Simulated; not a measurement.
# CH₂Li (doublet): from Hartree-Fock to the top rungs at distance C1–Li2 = 2.340 Å, 6-31G, part 2 of 2

Gaussian basis; 6-31G, core rule «outside noble gas», up to 2 orbitals frozen. Earlier steps stand in the parts before.

## (8) CCSDT(Q) on UHF

in.yaml reads:

```yaml
crystal:
  periodic: [false, false, false]
  atoms:
    - {symbol: C, position_ang: [0.000000, 0.000000, 0.710681]}
    - {symbol: Li, position_ang: [0.000000, 0.000000, -1.629319]}
    - {symbol: H, position_ang: [0.000000, 0.876160, 1.375736]}
    - {symbol: H, position_ang: [0.000000, -0.876160, 1.375736]}
basis:
  gaussian: {orbitals: 6-31G}
magnetization: {spin_polarized: true, initial_magnetization: 1}
correlation: {method: ccsdt_q, electrons: outside_noble_gas}
```

The run is started by

```console
dft run in.yaml --threads 1 --pin off --events-out ev --progress --plain --max-ram 2393MiB
```

The program printed (excerpt; [...] marks lines left out):

```text
Functional definition: HF
  name "HF"
  cite "Fock, Z. Phys. 61, 126 (1930) doi:10.1007/BF01340294"
  parent pbe
[...]
498 factors; integrals over basis functions are off by at most 1.7e-7 eV
[...]
mean field -1261.68619025 eV, -46.3661122902 hartree, gradient 3.1e-6 eV, S^2 0.803714; 11 other end points of the search recorded, 0 dependent functions left out
determinant -1261.68619025 eV, -46.3661122902 hartree, with singles and doubles -1264.39004963 eV, -46.4654772897 hartree
determinant -1260.04769221 eV, -46.3058985978 hartree, with singles and doubles -1262.42730418 eV, -46.3933477246 hartree
determinant -1259.70034815 eV, -46.2931339391 hartree, with singles and doubles -1262.28391761 eV, -46.3880783656 hartree
determinant -1259.15203948 eV, -46.2729839669 hartree, with singles and doubles -1261.65185393 eV, -46.3648504537 hartree
determinant -1259.12692105 eV, -46.2720608816 hartree, with singles and doubles -1261.54665858 eV, -46.3609845959 hartree
determinant -1258.72938274 eV, -46.2574516182 hartree, with singles and doubles -1260.70165505 eV, -46.3299312889 hartree
determinant -1258.61985420 eV, -46.2534265186 hartree, with singles and doubles -1261.01554861 eV, -46.3414666642 hartree
2 core orbitals not correlated: weight in the atoms' cores, before any rotation towards them, 1.000 or more for the frozen orbitals, at most 0.000 for the correlated occupied ones
reference -1261.68619025 eV, -46.3661122902 hartree; 4, 3 occupied and 16, 17 virtual orbitals, 498 factors
second order -2.20625857 eV of doubles, -0.00000000 eV of singles
cycle   1  -2.49678146 eV  change   -2.9e-1 eV  update   6.1e-2
[...]
cycle  25  -2.78034129 eV  change   -1.8e-7 eV  update   3.3e-7
perturbative correction -0.00536040 eV, -0.0001969909 hartree
Total energy: -1264.47189194 eV, -46.4684849391 hartree
```

It took 3.5 s on 1 thread of AMD EPYC 7B13, shared host.

From the report: ⟨S²⟩ of the determinant 0.804 (pure doublet: 0.75); correlation -2.7857 eV; T1 0.033; largest double amplitude 0.06.

## (9) CCSDTQ on ROHF

Edit in.yaml of step 8 so:

```diff
@@ -9,3 +9,3 @@
   gaussian: {orbitals: 6-31G}
-magnetization: {spin_polarized: true, initial_magnetization: 1}
-correlation: {method: ccsdt_q, electrons: outside_noble_gas}
+magnetization: {spin_polarized: false, initial_magnetization: 1}
+correlation: {method: ccsdtq, electrons: outside_noble_gas}
```

Same command.

The program printed (excerpt; [...] marks lines left out):

```text
Functional definition: HF
  name "HF"
  cite "Fock, Z. Phys. 61, 126 (1930) doi:10.1007/BF01340294"
  parent pbe
[...]
498 factors; integrals over basis functions are off by at most 1.7e-7 eV
[...]
mean field -1261.59212357 eV, -46.3626554034 hartree, gradient 9.7e-7 eV, S^2 0.750000; 6 other end points of the search recorded, 0 dependent functions left out
[...]
determinant -1261.59212357 eV, -46.3626554034 hartree, with singles and doubles -1264.39026424 eV, -46.4654851762 hartree
determinant -1260.04716807 eV, -46.3058793361 hartree, with singles and doubles -1262.42723811 eV, -46.3933452967 hartree
determinant -1258.69291549 eV, -46.2561114717 hartree, with singles and doubles -1261.66535701 eV, -46.3653466826 hartree
determinant -1258.61483234 eV, -46.2532419686 hartree, with singles and doubles -1261.01535296 eV, -46.3414594744 hartree
2 core orbitals not correlated: weight in the atoms' cores, before any rotation towards them, 1.000 or more for the frozen orbitals, at most 0.000 for the correlated occupied ones
reference -1261.59212357 eV, -46.3626554034 hartree; 4, 3 occupied and 16, 17 virtual orbitals, 498 factors
second order -2.25193805 eV of doubles, -0.03370480 eV of singles
cycle   1  -2.58934252 eV  change   -3.0e-1 eV  update   6.6e-2
[...]
cycle  23  -2.87877235 eV  change   -2.7e-7 eV  update   4.5e-7
Total energy: -1264.47089592 eV, -46.4684483360 hartree
```

It took 23 s on 1 thread of AMD EPYC 7B13, shared host.

From the report: correlation -2.8788 eV; T1 0.035; largest double amplitude 0.06.

## (10) CASSCF and MRCISD+Q, 3 electrons in 3 orbitals

Edit in.yaml of step 9 so:

```diff
@@ -10,2 +10,2 @@
 magnetization: {spin_polarized: false, initial_magnetization: 1}
-correlation: {method: ccsdtq, electrons: outside_noble_gas}
+correlation: {method: fic_mrcisd_q, electrons: outside_noble_gas, active_space: {window: {electrons: 3, orbitals: 3}}}
```

Launched as before.

The program printed (excerpt; [...] marks lines left out):

```text
Functional definition: HF
  name "HF"
  cite "Fock, Z. Phys. 61, 126 (1930) doi:10.1007/BF01340294"
  parent pbe
[...]
317 factors; integrals over basis functions are off by at most 2.8e-4 eV
[...]
mean field -1261.59213337 eV, -46.3626557635 hartree, gradient 9.7e-7 eV, S^2 0.750000; 4 other end points of the search recorded, 0 dependent functions left out
reference -1261.59213337 eV, -46.3626557635 hartree; 6, 5 occupied and 16, 17 virtual orbitals, 317 factors
state -1262.07102841 eV, -46.3802548316 hartree
contracted CI cycle   1: correlation 0.00000000 eV, 0.0000000000 hartree, residual 1.14e1 eV
contracted CI cycle   2: correlation -2.13251976 eV, -0.0783686557 hartree, residual 2.50e0 eV
contracted CI cycle   3: correlation -2.25675459 eV, -0.0829342016 hartree, residual 6.75e-1 eV
contracted CI cycle   4: correlation -2.26727057 eV, -0.0833206566 hartree, residual 1.81e-1 eV
[...]
contracted CI cycle   5: correlation -2.26279164 eV, -0.0831560589 hartree, residual 1.50e-1 eV
contracted CI cycle   6: correlation -2.26350725 eV, -0.0831823572 hartree, residual 7.14e-2 eV
contracted CI cycle   7: correlation -2.26366264 eV, -0.0831880675 hartree, residual 3.03e-2 eV
contracted CI cycle   8: correlation -2.26368827 eV, -0.0831890097 hartree, residual 1.23e-2 eV
contracted CI cycle   9: correlation -2.26369230 eV, -0.0831891575 hartree, residual 4.71e-3 eV
contracted CI cycle  10: correlation -2.26369291 eV, -0.0831891800 hartree, residual 1.79e-3 eV
contracted CI cycle  11: correlation -2.26369299 eV, -0.0831891830 hartree, residual 6.41e-4 eV
state -1262.05076349 eV, -46.3795101096 hartree; corrected -1264.45695102 eV, -46.4679358703 hartree
state -1262.05076349 eV, -46.3795101096 hartree; corrected -1264.45695102 eV, -46.4679358703 hartree
WARN: the results are in doubt because another end's mean lies 0.020 eV lower, and its corrected mean 0.001 eV higher
Total energy: -1264.45695102 eV, -46.4679358703 hartree
In doubt: another end's mean lies 0.020 eV lower, and its corrected mean 0.001 eV higher
```

Wall time 0.88 s (1 thread of AMD EPYC 7B13, shared host).

From the report: 5 determinants; active occupations 1.98, 1.00, 0.02. The program marks this result as in doubt; its last lines say why.

## (11) CASSCF and NEVPT2, 3 electrons in 3 orbitals

Edit in.yaml of step 10 so:

```diff
@@ -10,2 +10,2 @@
 magnetization: {spin_polarized: false, initial_magnetization: 1}
-correlation: {method: fic_mrcisd_q, electrons: outside_noble_gas, active_space: {window: {electrons: 3, orbitals: 3}}}
+correlation: {method: sc_nevpt2, electrons: outside_noble_gas, active_space: {window: {electrons: 3, orbitals: 3}}}
```

Launched as before.

The program printed (excerpt; [...] marks lines left out):

```text
Functional definition: HF
  name "HF"
  cite "Fock, Z. Phys. 61, 126 (1930) doi:10.1007/BF01340294"
  parent pbe
[...]
317 factors; integrals over basis functions are off by at most 2.8e-4 eV
[...]
mean field -1261.59213337 eV, -46.3626557635 hartree, gradient 9.7e-7 eV, S^2 0.750000; 4 other end points of the search recorded, 0 dependent functions left out
reference -1261.59213337 eV, -46.3626557635 hartree; 6, 5 occupied and 16, 17 virtual orbitals, 317 factors
state -1262.07102841 eV, -46.3802548316 hartree
state -1262.07102841 eV, -46.3802548316 hartree; corrected -1264.02626070 eV, -46.4521082931 hartree
state -1262.05076349 eV, -46.3795101096 hartree
state -1262.05076349 eV, -46.3795101096 hartree; corrected -1263.93384320 eV, -46.4487120124 hartree
state -1262.07102841 eV, -46.3802548316 hartree; corrected -1264.02626070 eV, -46.4521082931 hartree
the orbitals are reached from a further start. From the first start the search ends at -1262.05076120 eV, -46.3795100255 hartree
Total energy: -1264.02626070 eV, -46.4521082931 hartree
```

Run time: 0.36 s. Hardware: 1 thread of AMD EPYC 7B13, shared host.

From the report: 5 determinants; active occupations 1.95, 1.00, 0.05.

## (12) Full CI

Edit in.yaml of step 11 so:

```diff
@@ -10,2 +10,2 @@
 magnetization: {spin_polarized: false, initial_magnetization: 1}
-correlation: {method: sc_nevpt2, electrons: outside_noble_gas, active_space: {window: {electrons: 3, orbitals: 3}}}
+correlation: {method: fci, electrons: outside_noble_gas}
```

Same command.

The program printed (excerpt; [...] marks lines left out):

```text
Functional definition: HF
  name "HF"
  cite "Fock, Z. Phys. 61, 126 (1930) doi:10.1007/BF01340294"
  parent pbe
[...]
498 factors; integrals over basis functions are off by at most 1.7e-7 eV
[...]
mean field -1261.59212357 eV, -46.3626554034 hartree, gradient 9.7e-7 eV, S^2 0.750000; 4 other end points of the search recorded, 0 dependent functions left out
[...]
determinant -1261.59212357 eV, -46.3626554034 hartree, with singles and doubles -1264.39022213 eV, -46.4654836288 hartree
determinant -1260.04716807 eV, -46.3058793361 hartree, with singles and doubles -1262.42723873 eV, -46.3933453193 hartree
2 core orbitals not correlated: weight in the atoms' cores, before any rotation towards them, 1.000 or more for the frozen orbitals, at most 0.000 for the correlated occupied ones
reference -1261.59212357 eV, -46.3626554034 hartree; 4, 3 occupied and 16, 17 virtual orbitals, 498 factors
state -1264.47115316 eV, -46.4684577893 hartree
Total energy: -1264.47115316 eV, -46.4684577893 hartree
```

It took 10 s on 1 thread of AMD EPYC 7B13, shared host; peak memory 0.25 GiB.

From the report: 1,370,468 determinants, symmetry B1.

## (13) Natural occupations

Natural occupations of the FCI state about the gap (report; correlated orbitals 1 to 10): 1.973, 1.963, 1.929, 0.985, 0.059, 0.028, 0.025, 0.015, 0.008, 0.005. The count of effectively unpaired electrons, Σ n²(2 − n)², is 1.05; a single determinant of this spin has 1.

## (14) The ladder

The yardstick is full CI for this spin, exact in this basis with these frozen cores. Rows without a time are mean-field rows or come out of runs for another level: lower rungs of the coupled-cluster runs, CASSCF and MRCISD of the multireference runs, or the Hartree-Fock search. The times of RCCSD(T), UCCSD(T) include forces.

Differences are taken before rounding.

```csv
method,energy from the lowest ROHF (meV),from FCI (meV),time
ROHF,0.0,+2879.0,
UHF,-94.1,+2785.0,
RMP2,-2285.6,+593.4,
UMP2,-2300.3,+578.7,
CISD,-2679.6,+199.4,0.54 s
RCCSD,-2801.7,+77.3,
UCCSD,-2803.8,+75.3,
RCCSD(T),-2861.6,+17.4,0.88 s
UCCSD(T),-2860.5,+18.5,1.1 s
BCCD(T),-2858.8,+20.3,0.94 s
RCCSDT,-2874.1,+4.9,
UCCSDT,-2874.4,+4.6,
RCCSDT(Q),-2878.9,+0.1,3.6 s
UCCSDT(Q),-2879.8,-0.7,3.5 s
RCCSDTQ,-2878.8,+0.3,23 s
CASSCF pair,-478.9,+2400.1,
NEVPT2 pair,-2434.1,+444.9,0.36 s
FCI,-2879.0,0,10 s
```

Among the levels timed on like hardware and quicker than the yardstick, those that no quicker one beats, quickest first: NEVPT2 pair (0.36 s, +444.9 meV); CISD (0.54 s, +199.4 meV); RCCSD(T) (0.88 s, +17.4 meV); UCCSDT(Q) (3.5 s, -0.7 meV); RCCSDT(Q) (3.6 s, +0.1 meV). Runs this short are mostly start-up, so their order is noise.

Not comparable, so not listed: CASSCF and MRCISD+Q, 3 electrons in 3 orbitals (they don't share determinant, frozen orbitals or solution with the rows shown, or repeat one).

## (15) Results

The summary covers parts 1 to 2.

| quantity | value |
| --- | --- |
| FCI from the ROHF energy | -2.8790 eV |
| RMP2 from FCI | +593.4 meV |
| UMP2 from FCI | +578.7 meV |
| RCCSD from FCI | +77.3 meV |
| RCCSD(T) from FCI | +17.4 meV |
| UCCSD(T) from FCI | +18.5 meV |
| RCCSDT(Q) from FCI | +0.1 meV |
| UCCSDT(Q) from FCI | -0.7 meV |
| NEVPT2 pair from FCI | +444.9 meV |
| levels within 1 kcal/mol (43 meV) | RCCSD(T), UCCSD(T), BCCD(T), RCCSDT, UCCSDT, RCCSDT(Q), UCCSDT(Q), RCCSDTQ |
| T1 diagnostic | 0.036 |
| effectively unpaired electrons | 1.05 |

In words: RCCSD(T) lands +17.4 meV from the yardstick (0.6 % of the correlation energy). One determinant dominates. These misses are within one basis, not against nature; the frozen cores of restricted and unrestricted runs differ, which can shift their rows.

Levels on UHF freeze UHF's core orbitals, full CI those of ROHF, so the U rows can settle a little off it for that reason alone.

With open shells the CI space here admits some higher excitations, so it is larger than plain CISD.
